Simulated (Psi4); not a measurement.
# C3H3NO (SMILES c1cnoc1) at B3LYP/6-31G(d) (spherical functions)

Aim: the energy change on altering one bond length of C3H3NO at B3LYP/6-31G* (spherical functions), from 2 runs. 

The calculation is run with Psi4 1.11.

2 further runs of the same task are left out: 2 set aside as unsound or not needed.

**The experiment to reproduce.**

From NIST CCCBDB, for the gas: dipole moment 2.9 D.

The results are compared with them further down.

**1. The system as given**

C3H3NO: 8 atoms, total charge 0, spin state singlet. SMILES: `c1cnoc1`. The coordinates come from a PBE0-D4/def2-TZVP relaxation.

Bond lengths: C1–C2 1.416 Å, C2–N3 1.302 Å, N3–O4 1.373 Å, C1–C5 1.352 Å, O4–C5 1.333 Å, C1–H6 1.076 Å, C2–H7 1.080 Å, C5–H8 1.079 Å. Some angles: C1–C2–N3 112.0°, C2–C1–C5 102.7°, C2–N3–O4 105.7°, N3–O4–C5 109.2°, C1–C5–O4 110.4°, C1–C2–H7 129.0°, N3–C2–H7 119.0°, C2–C1–H6 128.9°, C5–C1–H6 128.4°, C1–C5–H8 133.5°.

**2. Energy and gradient at B3LYP/6-31G(d) (spherical functions)**

Contents of c3h3no.xyz:

```xyz
8
C3H3NO
C     -0.448560     0.323920     0.550530
C      0.930390     0.004240     0.565420
N      1.319760    -0.531700    -0.555820
O      0.201800    -0.582400    -1.350410
C     -0.833500    -0.073710    -0.683040
H     -1.046700     0.771910     1.325180
H      1.652480     0.146850     1.356160
H     -1.775670    -0.059120    -1.208020
```

Contents of c3h3no.py:

```python
import psi4

psi4.set_memory(2200000000)
psi4.set_num_threads(1)
psi4.core.set_output_file('output.dat', False)

with open('c3h3no.xyz') as f:
    atoms = ''.join(f.readlines()[2:])
molecule = psi4.geometry('0 1\n' + atoms + 'symmetry c1')

psi4.set_options({
    'puream': True,
    'e_convergence': 1e-09,
    'd_convergence': 1e-08,
    'scf_type': 'pk',
    'dft_radial_points': 99,
    'dft_spherical_points': 590,
})

result, w = psi4.gradient('b3lyp/6-31G*', return_wfn=True)
psi4.oeprop(w, 'MAYER_INDICES', 'WIBERG_LOWDIN_INDICES', 'MULLIKEN_CHARGES', title='B3LYP')
print('gradient / Eh bohr^-1')
print(result.np.round(6))
print(f'energy = {w.energy():.10f} Eh')
```

On the command line:

```
$ python c3h3no.py
```

output.dat:

```text
[...]
  Running in c1 symmetry.
[...]
  Nuclear repulsion =  163.234937886491196
[...]
  Multiplicity = 1
[...]
  Nalpha       = 18
  Nbeta        = 18
[...]
    Number of basis functions: 76
[...]
   @RKS iter   1:  -245.85308471491396   -6.34260e-02   7.41019e-03 DIIS/ADIIS
[...]
   @RKS iter  12:  -246.02886663089720   -1.19371e-12   4.24477e-09 DIIS
[...]
  @RKS Final Energy:  -246.02886663089720
   => Energetics <=
    Nuclear Repulsion Energy =            163.2349378864911955
    One-Electron Energy =                -656.3742311591554426
    Two-Electron Energy =                 273.7144257265202896
    DFT Exchange-Correlation Energy =     -26.6039990847532799
    Empirical Dispersion Energy =           0.0000000000000000
    VV10 Nonlocal Energy =                  0.0000000000000000
    Total Energy =                       -246.0288666308972267
[...]
 Multipole Moments:
 ------------------------------------------------------------------------------------
     Multipole            Electronic (a.u.)      Nuclear  (a.u.)        Total (a.u.)
 ------------------------------------------------------------------------------------
 L = 1.  Multiply by 2.5417464519 to convert [e a0] to [Debye]
 Dipole X            :          0.9334122           -1.7646053           -0.8311930
 Dipole Y            :         -0.8793706            1.3282206            0.4488500
 Dipole Z            :         -1.6641240            2.3020241            0.6379001
 Magnitude           :                                                    1.1398529
[...]
  -Total Gradient:
     Atom            X                  Y                   Z
    ------   -----------------  -----------------  -----------------
       1        0.003414284291    -0.003818922971    -0.007614602977
       2       -0.001820563027    -0.003581548384    -0.010133609106
       3       -0.017333173883     0.005487658978     0.003524007732
       4        0.002319885688     0.005024829848     0.014065821726
       5        0.012303056805    -0.002018568085     0.002254783219
       6        0.000979681613    -0.000895593050    -0.001678820489
       7       -0.001082643003    -0.000299953650    -0.001398565011
       8        0.001223668338     0.000100362110     0.000979099544
[...]
  Mulliken Charges: (a.u.)
   Center  Symbol    Alpha    Beta     Spin     Total
       1     C     3.11459  3.11459  0.00000 -0.22917
       2     C     2.98790  2.98790  0.00000  0.02419
       3     N     3.56283  3.56283  0.00000 -0.12565
       4     O     4.15138  4.15138  0.00000 -0.30276
       5     C     2.93059  2.93059  0.00000  0.13883
       6     H     0.42295  0.42295  0.00000  0.15410
       7     H     0.41734  0.41734  0.00000  0.16531
       8     H     0.41243  0.41243  0.00000  0.17515
   Total alpha = 18.00000, Total beta = 18.00000, Total charge =  0.00000
[...]
```

The script printed:

```text
gradient / Eh bohr^-1
[[ 0.003414 -0.003819 -0.007615]
 [-0.001821 -0.003582 -0.010134]
 [-0.017333  0.005488  0.003524]
 [ 0.00232   0.005025  0.014066]
 [ 0.012303 -0.002019  0.002255]
 [ 0.00098  -0.000896 -0.001679]
 [-0.001083 -0.0003   -0.001399]
 [ 0.001224  0.0001    0.000979]]
energy = -246.0288666309 Eh
```

It took 25 s on 1 thread of AMD EPYC 7R43 (Zen 3), shared host; peak memory 1.2 GiB.

**3. The distorted shape**

Contents of c3h3no.xyz:

```xyz
8
C3H3NO
C     -1.026220     0.209834    -0.082049
C      0.352730    -0.109846    -0.067159
N      0.742100    -0.645786    -1.188399
O     -0.375860    -0.696486    -1.982989
C     -1.411160    -0.187796    -1.315619
H     -1.624360     0.657824     0.692601
H      1.652480     0.146850     1.356160
H     -2.353330    -0.173206    -1.840599
```

Contents of run.py:

```python
import numpy as np
from ase.calculators.psi4 import Psi4
from ase.io import read

atoms = read('c3h3no.xyz')
calc = Psi4(atoms=atoms, method='b3lyp', basis='6-31G*', memory='2200MB', num_threads=1, charge=0, multiplicity=1, label='psi4-calc')
calc.psi4.set_options({'puream': True, 'e_convergence': 1e-09, 'd_convergence': 1e-08, 'scf_type': 'pk', 'dft_radial_points': 99, 'dft_spherical_points': 590})
atoms.calc = calc

forces = atoms.get_forces()
print(f'energy: {atoms.get_potential_energy():.6f} eV')
print('forces / eV A^-1')
print(np.round(forces, 5))
```

On the command line:

```
$ python run.py
```

psi4-calc.dat:

```text
[...]
  Running in c1 symmetry.
[...]
  Nuclear repulsion =  160.535845562174643
[...]
  Multiplicity = 1
[...]
  Nalpha       = 18
  Nbeta        = 18
[...]
    Number of basis functions: 76
[...]
   @RKS iter   1:  -245.62002898271626   -4.12906e-02   8.40137e-03 DIIS/ADIIS
[...]
   @RKS iter  13:  -245.89295508682687   -5.08749e-12   6.64177e-09 DIIS
[...]
    Orbital Energies [Eh]
    ---------------------
    Doubly Occupied:
       1A    -19.248287     2A    -14.387030     3A    -10.268405
       4A    -10.261526     5A    -10.207886     6A     -1.168570
       7A     -0.877820     8A     -0.809853     9A     -0.634439
      10A     -0.586736    11A     -0.537473    12A     -0.484420
      13A     -0.458341    14A     -0.407737    15A     -0.333411
      16A     -0.311065    17A     -0.305402    18A     -0.277063
[...]
  @RKS Final Energy:  -245.89295508682687
   => Energetics <=
    Nuclear Repulsion Energy =            160.5358455621746430
    One-Electron Energy =                -650.7063691566619354
    Two-Electron Energy =                 270.7375546753640378
    DFT Exchange-Correlation Energy =     -26.4599861677036152
    Empirical Dispersion Energy =           0.0000000000000000
    VV10 Nonlocal Energy =                  0.0000000000000000
    Total Energy =                       -245.8929550868268734
[...]
 Multipole Moments:
 ------------------------------------------------------------------------------------
     Multipole            Electronic (a.u.)      Nuclear  (a.u.)        Total (a.u.)
 ------------------------------------------------------------------------------------
 L = 1.  Multiply by 2.5417464519 to convert [e a0] to [Debye]
 Dipole X            :          0.2602939           -1.2468047           -0.9865108
 Dipole Y            :         -1.0085102            1.4304845            0.4219743
 Dipole Z            :         -2.3916288            2.8690527            0.4774239
 Magnitude           :                                                    1.1743932
[...]
  -Total Gradient:
     Atom            X                  Y                   Z
    ------   -----------------  -----------------  -----------------
       1        0.003647654333    -0.008238171831    -0.018635621477
       2       -0.045791389929    -0.005042020120    -0.040040542275
       3       -0.028421610113     0.000710632474    -0.015150720907
       4        0.002602614852     0.005266411229     0.014844395021
       5        0.011501067016    -0.002611212963     0.000279371118
       6        0.000672591809    -0.000709542934    -0.001391921062
       7        0.054287943229     0.010801663405     0.059652778343
       8        0.001504029360    -0.000179244018     0.000440239786
[...]
```

The script printed:

```text
energy: -6691.088122 eV
forces / eV A^-1
[[-0.18757  0.42362  0.95828]
 [ 2.35469  0.25927  2.05897]
 [ 1.4615  -0.03654  0.77908]
 [-0.13383 -0.27081 -0.76333]
 [-0.59141  0.13427 -0.01437]
 [-0.03459  0.03649  0.07158]
 [-2.7916  -0.55544 -3.06747]
 [-0.07734  0.00922 -0.02264]]
```

Wall time 25 s (1 thread of AMD EPYC 7R43 (Zen 3), shared host); peak memory 1.2 GiB.

**4. Results**

Level: B3LYP/6-31G* (spherical functions).

| quantity | value |
| --- | --- |
| first shape: total energy | -246.02887 Eh |
| first shape: dipole moment | 2.90 D |
| first shape: HOMO energy | -7.32 eV |
| first shape: LUMO energy | -0.27 eV |
| first shape: HOMO–LUMO gap | 7.05 eV |
| first shape: largest force on an atom | 0.952 eV/Å |
| distorted shape: total energy | -245.89296 Eh |
| distorted shape: dipole moment | 2.99 D |
| distorted shape: HOMO energy | -7.54 eV |
| distorted shape: LUMO energy | -2.66 eV |
| distorted shape: HOMO–LUMO gap | 4.88 eV |
| distorted shape: largest force on an atom | 4.185 eV/Å |
| energy change with the C2–H7 bond stretched from 1.080 to 1.944 Å | 3.698 eV |

What this shows: With the C2–H7 bond stretched from 1.080 to 1.944 Å the energy rises by 3.70 eV (85 kcal/mol). The first shape isn't relaxed at this level, so the change isn't measured from a minimum. A restricted reference can't describe the breaking bond well at this length. The largest force (first shape) is 0.95 eV/Å: the shape isn't a stationary point for this species at this level. Experiment gives 2.90 D for the dipole moment (NIST CCCBDB), so the computed value is within 0.01 D.
